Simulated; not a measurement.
Results of PBEsol (PAW) for rock-salt SnTe (cubic form, which distorts at low temperature).

Total energies, extrapolated to zero smearing (they compare only within this program, potentials and cutoff):

```csv
system,energy (eV/atom)
"rock-salt SnTe (cubic form, which distorts at low temperature), relaxed",-6425.9254
white tin (β-Sn),-5949.7826
trigonal Te,-6901.5138
```

Problem. Work out the formation enthalpy per atom.

Solution. ΔH_f ≈ ΔE = -6425.9254 − [1 × (-5949.7826) + 1 × (-6901.5138)]/2 = -0.277 eV/atom (0 K, no vibrations). The reference value is -0.315 ± 0.004 eV/atom (measured, 298 K, copied from a table, unchecked, not corrected to a static lattice; as tabulated in Wang et al. (2021), doi:10.1038/s41598-021-94550-5), a difference of +0.038 eV/atom.

Spin–orbit coupling, which matters for such heavy atoms, is left out.

The PAW data were made under PBE.

Note: symmetry holds this phase in the static calculation, where it need not be a minimum.

The program is a quantum-chemistry and plane-wave code.
